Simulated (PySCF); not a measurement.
**SiH3Cl (SMILES [SiH3]Cl), step by step**

We compute a geometry optimisation (HF/pc-1), then the harmonic vibrations, then a single-point energy (MP2/def2-SVP), then the excited states (ADC(2)/ma-def2-TZVP) of SiH3Cl. Input form: a Python script.

Program for the calculation: PySCF 2.14.0.

**What was measured.**

NIST CCCBDB quotes, for the gas: dipole moment 1.31 D.

The results are compared with them further down.

## Step 1: The system as given

SiH3Cl: 5 atoms, total charge 0, spin state singlet. SMILES: `[SiH3]Cl`. All atoms were displaced at random from a relaxed shape. The run starts from this shape.

Bond lengths: Si1–Cl2 2.025 Å, Si1–H3 1.470 Å, Si1–H4 1.538 Å, Si1–H5 1.576 Å. Angles: Cl2–Si1–H3 119.0°, Cl2–Si1–H4 106.3°, Cl2–Si1–H5 110.8°, H3–Si1–H4 109.3°, H3–Si1–H5 103.7°, H4–Si1–H5 107.3°.

## Step 2: A geometry optimisation at HF/pc-1 (density fitting) (run 1)

Input file run.py:

```python
from pyscf import gto
from pyscf import df
from pyscf.geomopt.geometric_solver import kernel as optimise

mol = gto.M(
    atom='''
Si    -0.101713    -0.013103     0.038341
Cl     1.851621    -0.507690     0.241152
H     -1.049724    -0.412567     1.088002
H     -0.558490    -0.600007    -1.307803
H     -0.277635     1.550190    -0.049515
''',
    verbose=3,
    basis='pc-1',
    max_memory=1860,
)

mf = mol.RHF()
mf = mf.density_fit(auxbasis=df.aug_etb(mol, beta=2.0))
converged, mol_eq = optimise(mf, maxsteps=100)
print('converged:', converged)
print(mol_eq.tostring())

mf.reset(mol_eq)
mol = mol_eq
mf.kernel()
energy = mf.e_tot
print('E(%s) = %.9f' % ('HF', energy))
```

On the command line:

```
$ OMP_NUM_THREADS=1 python run.py
```

The program printed:

```text
maxiter                   100
----------------------------------------------------------
Custom engine selected.
Bonds will be generated from interatomic distances less than 1.20 times sum of covalent radii
15 internal coordinates being used (instead of 15 Cartesians)
Internal coordinate system (atoms numbered from 1):
Distance 1-2
Distance 1-3
Distance 1-4
Distance 1-5
Angle 2-1-3
Angle 2-1-4
Angle 2-1-5
Angle 3-1-4
Angle 3-1-5
Angle 4-1-5
Translation-X 1-5
Translation-Y 1-5
Translation-Z 1-5
Rotation-A 1-5
Rotation-B 1-5
Rotation-C 1-5
> ===== Optimization Info: ====
> Job type: Energy minimization
> Maximum number of optimization cycles: 100
> Initial / maximum trust radius (Angstrom): 0.100 / 0.300
> Convergence Criteria:
> Will converge when all 5 criteria are reached:
>  |Delta-E| < 1.00e-06
>  RMS-Grad  < 3.00e-04
>  Max-Grad  < 4.50e-04
>  RMS-Disp  < 1.20e-03
>  Max-Disp  < 1.80e-03
> === End Optimization Info ===

Geometry optimization cycle 1
Cartesian coordinates (Angstrom)
 Atom        New coordinates             dX        dY        dZ
  Si  -0.101713  -0.013103   0.038341    0.000000  0.000000  0.000000
  Cl   1.851621  -0.507690   0.241152    0.000000  0.000000  0.000000
   H  -1.049724  -0.412567   1.088002    0.000000  0.000000  0.000000
   H  -0.558490  -0.600007  -1.307803    0.000000  0.000000  0.000000
   H  -0.277635   1.550190  -0.049515    0.000000  0.000000  0.000000

WARN: Mole.unit (angstrom) is changed to Bohr

converged SCF energy = -750.187847037371
--------------- DFRHF_Scanner gradients ---------------
         x                y                z
0 Si     0.0373240862    -0.0367974446     0.0357245972
1 Cl    -0.0115745253     0.0042074614    -0.0080166525
2 H    -0.0094207852     0.0071020342    -0.0032615680
3 H    -0.0070757496    -0.0077391492    -0.0226750820
4 H    -0.0092530261     0.0332270982    -0.0017712946
----------------------------------------------
cycle 1: E = -750.187847037  dE = -750.188  norm(grad) = 0.0787786
Step    0 : Gradient = 3.523e-02/6.343e-02 (rms/max) Energy = -750.1878470374
Hessian Eigenvalues: 5.00000e-02 5.00000e-02 5.00000e-02 ... 1.60000e-01 1.82666e-01 3.18608e-01

Geometry optimization cycle 2
Cartesian coordinates (Angstrom)
 Atom        New coordinates             dX        dY        dZ
  Si  -0.142764   0.033646  -0.018750   -0.041051  0.046749 -0.057091
  Cl   1.810870  -0.491963   0.291400   -0.040751  0.015727  0.050248
   H  -0.979478  -0.444326   1.084015    0.070246 -0.031759 -0.003987
   H  -0.578756  -0.555514  -1.271944   -0.020266  0.044493  0.035859
   H  -0.245813   1.474981  -0.074544    0.031822 -0.075209 -0.025029
converged SCF energy = -750.197008931502
--------------- DFRHF_Scanner gradients ---------------
         x                y                z
0 Si     0.0096748521     0.0012197862    -0.0027427512
1 Cl    -0.0083055042     0.0023783765    -0.0023624054
2 H    -0.0013998326     0.0026131368    -0.0014632388
3 H     0.0014309871     0.0027848282     0.0053075718
4 H    -0.0014005024    -0.0089961277     0.0012608235
----------------------------------------------
cycle 2: E = -750.197008932  dE = -0.00916189  norm(grad) = 0.0177825
Step    1 : Displace = 7.549e-02/8.541e-02 (rms/max) Trust = 1.000e-01 (=) Grad = 7.953e-03/1.013e-02 (rms/max) E (change) = -750.1970089315 (-9.162e-03) Quality = 0.994
Hessian Eigenvalues: 5.00000e-02 5.00000e-02 5.00000e-02 ... 1.81491e-01 1.91069e-01 3.14435e-01

Geometry optimization cycle 3
Cartesian coordinates (Angstrom)
 Atom        New coordinates             dX        dY        dZ
  Si  -0.155860   0.038847  -0.022464   -0.013097  0.005201 -0.003714
  Cl   1.807927  -0.494833   0.307775   -0.002943 -0.002870  0.016375
   H  -0.962268  -0.467664   1.093743    0.017210 -0.023338  0.009728
   H  -0.589275  -0.564570  -1.286573   -0.010519 -0.009055 -0.014630
   H  -0.236465   1.505042  -0.082304    0.009349  0.030062 -0.007760
converged SCF energy = -750.197629527511
--------------- DFRHF_Scanner gradients ---------------
         x                y                z
0 Si     0.0045466176    -0.0019509753    -0.0004021537
1 Cl    -0.0038858413     0.0008609861    -0.0005317122
2 H    -0.0002651073    -0.0000086996     0.0005160272
3 H    -0.0000780483    -0.0005110073    -0.0000914538
4 H    -0.0003176208     0.0016096961     0.0005092925
----------------------------------------------
cycle 3: E = -750.197629528  dE = -0.000620596  norm(grad) = 0.00665786
Step    2 : Displace = 2.404e-02/3.263e-02 (rms/max) Trust = 1.414e-01 (+) Grad = 2.977e-03/4.964e-03 (rms/max) E (change) = -750.1976295275 (-6.206e-04) Quality = 1.022
Hessian Eigenvalues: 5.00000e-02 5.00000e-02 5.00000e-02 ... 1.81248e-01 2.25196e-01 2.80476e-01

Geometry optimization cycle 4
Cartesian coordinates (Angstrom)
 Atom        New coordinates             dX        dY        dZ
  Si  -0.159830   0.039632  -0.020418   -0.003970  0.000785  0.002046
  Cl   1.812993  -0.493849   0.309667    0.005066  0.000983  0.001892
   H  -0.963031  -0.470500   1.094701   -0.000763 -0.002836  0.000958
   H  -0.592033  -0.560244  -1.286878   -0.002758  0.004326 -0.000305
   H  -0.234040   1.501785  -0.086895    0.002425 -0.003258 -0.004591
converged SCF energy = -750.197684522417
--------------- DFRHF_Scanner gradients ---------------
         x                y                z
0 Si     0.0010638350     0.0000502899     0.0002344801
1 Cl    -0.0009523872     0.0002345400    -0.0000877121
2 H    -0.0000068203    -0.0001121609     0.0001431190
3 H    -0.0001350015    -0.0001993539    -0.0003167429
4 H     0.0000303739     0.0000266849     0.0000268558
----------------------------------------------
cycle 4: E = -750.197684522  dE = -5.49949e-05  norm(grad) = 0.00153387
Step    3 : Displace = 4.984e-03/6.132e-03 (rms/max) Trust = 2.000e-01 (+) Grad = 6.860e-04/1.091e-03 (rms/max) E (change) = -750.1976845224 (-5.499e-05) Quality = 1.168
Hessian Eigenvalues: 5.00000e-02 5.00000e-02 5.00000e-02 ... 1.80868e-01 2.22758e-01 2.29279e-01

Geometry optimization cycle 5
Cartesian coordinates (Angstrom)
 Atom        New coordinates             dX        dY        dZ
  Si  -0.160567   0.039327  -0.020076   -0.000737 -0.000305  0.000342
  Cl   1.815018  -0.494316   0.309268    0.002025 -0.000467 -0.000398
   H  -0.964041  -0.470473   1.094312   -0.001010  0.000027 -0.000389
   H  -0.591900  -0.559352  -1.285807    0.000133  0.000893  0.001071
   H  -0.234451   1.501637  -0.087521   -0.000411 -0.000147 -0.000626
converged SCF energy = -750.19768749531
--------------- DFRHF_Scanner gradients ---------------
         x                y                z
0 Si     0.0000227619    -0.0001848700    -0.0000251188
1 Cl    -0.0000433301     0.0000176616     0.0000003313
2 H     0.0000120589    -0.0000255806    -0.0000489119
3 H     0.0000102092     0.0000917166     0.0001349392
4 H    -0.0000016998     0.0001010724    -0.0000612398
----------------------------------------------
cycle 5: E = -750.197687495  dE = -2.97289e-06  norm(grad) = 0.000285309
Step    4 : Displace = 1.337e-03/2.092e-03 (rms/max) Trust = 2.828e-01 (+) Grad = 1.276e-04/1.880e-04 (rms/max) E (change) = -750.1976874953 (-2.973e-06) Quality = 0.941
Hessian Eigenvalues: 5.00000e-02 5.00000e-02 5.00000e-02 ... 1.83693e-01 2.14192e-01 2.27049e-01

Geometry optimization cycle 6
Cartesian coordinates (Angstrom)
 Atom        New coordinates             dX        dY        dZ
  Si  -0.160673   0.039433  -0.020162   -0.000105  0.000106 -0.000086
  Cl   1.815079  -0.494297   0.309191    0.000061  0.000019 -0.000077
   H  -0.964082  -0.470057   1.094511   -0.000040  0.000415  0.000199
   H  -0.591767  -0.559686  -1.286275    0.000133 -0.000335 -0.000468
   H  -0.234498   1.501431  -0.087089   -0.000048 -0.000206  0.000432
converged SCF energy = -750.197687660726
--------------- DFRHF_Scanner gradients ---------------
         x                y                z
0 Si     0.0000017097     0.0000367219     0.0000424129
1 Cl     0.0000113071     0.0000013655     0.0000065624
2 H     0.0000028504    -0.0000057390    -0.0000069734
3 H    -0.0000198040    -0.0000010551    -0.0000285125
4 H     0.0000039368    -0.0000312933    -0.0000134895
----------------------------------------------
cycle 6: E = -750.197687661  dE = -1.65416e-07  norm(grad) = 7.61298e-05
Step    5 : Displace = 4.080e-04/5.825e-04 (rms/max) Trust = 3.000e-01 (+) Grad = 3.405e-05/5.613e-05 (rms/max) E (change) = -750.1976876607 (-1.654e-07) Quality = 0.958
Hessian Eigenvalues: 5.00000e-02 5.00000e-02 5.00000e-02 ... 1.83693e-01 2.14192e-01 2.27049e-01
Converged! =D

converged: True
Si         -0.16067260        0.03943284       -0.02016167
Cl          1.81507863       -0.49429746        0.30919143
H          -0.96408169       -0.47005734        1.09451143
H          -0.59176708       -0.55968624       -1.28627472
H          -0.23449827        1.50143120       -0.08708947
converged SCF energy = -750.197687660724
E(HF) = -750.197687661
```

Wall time 8.4 s (1 thread of Intel Xeon at 2.70GHz, shared host); peak memory 0.16 GiB.

The path in brief:

```
step  energy from the first frame kept (eV)  largest force (eV/Å)
   0                                 0.0000                3.2617
   1                                -0.2493                0.5209
   2                                -0.2662                0.2553
   3                                -0.2677                0.0561
   4                                -0.2678                0.0097
   5                                -0.2678                0.0029
```

After the run. Bond lengths: Si1–Cl2 2.073 Å, Si1–H3 1.465 Å, Si1–H4 1.466 Å, Si1–H5 1.465 Å. Angles: Cl2–Si1–H3 108.2°, Cl2–Si1–H4 108.2°, Cl2–Si1–H5 108.2°, H3–Si1–H4 110.7°, H3–Si1–H5 110.7°, H4–Si1–H5 110.7°.

## Step 3: Vibrational wavenumbers at HF/pc-1 (density fitting) (run 2)

Input file calc.py:

```python
from pyscf import gto, scf, symm
from pyscf import df
from pyscf.hessian import thermo

system = gto.M(
    atom='''
Si    -1.032531     0.278923    -0.172124
Cl     0.943221    -0.254807     0.157229
H     -1.835933    -0.230473     0.942719
H     -1.463630    -0.320099    -1.437988
H     -1.106350     1.741088    -0.238935
''',
    verbose=3,
    charge=0,
    max_memory=1860,
    basis='pc-1',
    spin=0,
)

hf = scf.RHF(system)
hf = hf.density_fit(auxbasis=df.aug_etb(system, beta=2.0))
hf.kernel()

energy = hf.e_tot
print('E(%s) = %.9f' % ('HF', energy))
hess = hf.Hessian().kernel()
modes = thermo.harmonic_analysis(system, hess)
thermo.dump_normal_mode(system, modes)
symm.geom.TOLERANCE = 1e-3  # for the symmetry number
th = thermo.thermo(hf, modes['freq_au'], 1200, 101325)
thermo.dump_thermo(system, th)
```

On the command line:

```
$ OMP_NUM_THREADS=1 python calc.py
```

The program printed:

```text
converged SCF energy = -750.197687650925
E(HF) = -750.197687651
Mode                                 0                   1                   2
Irrep
Freq [cm^-1]                      554.2460            719.8311            720.2332
Reduced mass [au]                  16.5017              1.1060              1.1061
Force const [Dyne/A]                2.9866              0.3376              0.3380
Char temp [K]                     797.4366           1035.6766           1036.2552
Normal mode                   x     y     z       x     y     z       x     y     z
       0  Si                 0.13 -0.03  0.02   -0.00 -0.03 -0.04   -0.02 -0.04  0.03
       1  Cl                -0.11  0.03 -0.02    0.00  0.01  0.02    0.01  0.02 -0.01
       2   H                 0.10 -0.02  0.01    0.34 -0.01  0.21   -0.55  0.31 -0.20
       3   H                 0.09 -0.02  0.02   -0.70  0.29  0.05    0.06  0.13 -0.08
       4   H                 0.09 -0.03  0.02    0.36  0.00  0.20    0.65 -0.01  0.01
Mode                                 3                   4                   5
Irrep
Freq [cm^-1]                     1051.8856           1051.9892           1052.1252
Reduced mass [au]                   1.0476              1.0478              1.0770
Force const [Dyne/A]                0.6829              0.6832              0.7024
Char temp [K]                    1513.4291           1513.5782           1513.7739
Normal mode                   x     y     z       x     y     z       x     y     z
       0  Si                 0.01  0.03 -0.01    0.00  0.01  0.04   -0.05  0.01 -0.01
       1  Cl                 0.00 -0.00  0.00    0.00 -0.00 -0.00   -0.01  0.00 -0.00
       2   H                -0.22 -0.37 -0.35    0.00 -0.52 -0.22    0.45 -0.27  0.21
       3   H                -0.29 -0.58  0.38   -0.17  0.25 -0.04    0.48 -0.23 -0.06
       4   H                 0.15  0.03  0.25    0.14 -0.02 -0.72    0.57  0.03  0.04
Mode                                 6                   7                   8
Irrep
Freq [cm^-1]                     2420.7308           2421.5320           2426.3967
Reduced mass [au]                   1.0531              1.0525              1.0170
Force const [Dyne/A]                3.6360              3.6362              3.5277
Char temp [K]                    3482.8926           3484.0453           3491.0446
Normal mode                   x     y     z       x     y     z       x     y     z
       0  Si                 0.01  0.03 -0.02    0.00 -0.02 -0.03    0.02 -0.00  0.01
       1  Cl                 0.00  0.00 -0.00    0.00 -0.00  0.00    0.00 -0.00  0.00
       2   H                -0.36 -0.23  0.52   -0.27 -0.18  0.36   -0.28 -0.18  0.40
       3   H                -0.00  0.01 -0.02    0.21  0.29  0.62   -0.19 -0.28 -0.58
       4   H                 0.03 -0.70  0.02   -0.02  0.45 -0.03   -0.02  0.51 -0.02
temperature 1200.0000 [K]
pressure 101325.00 [Pa]
Rotational constants [GHz] 86.22509 6.49708 6.49699
Symmetry number 1
Zero-point energy (ZPE) 0.02829 [Eh]   74281.934 [J/mol]
                           tot       elec      trans        rot        vib
Entropy [J/mol/K]       357.276      0.000    190.047    109.441     57.788
Cv [J/mol/K]             83.374      0.000     12.472     12.472     58.431
Cp [J/mol/K]             91.688      0.000     20.786     12.472     58.431
Internal energy [J/mol]                     14966.028  14966.028 113832.343
Internal energy [Eh]   -750.14293  -750.19769
Enthalpy [J/mol]                            24943.380  14966.028 113832.343
Enthalpy [Eh]          -750.13913
Gibbs free energy [J/mol]                  -203113.480 -116363.066  44486.817
Gibbs free energy [Eh] -750.30243
```

Wall time 15 s (1 thread of Intel Xeon at 2.70GHz, shared host); peak memory 0.3 GiB.

(Part 1 of 2 ends here.)
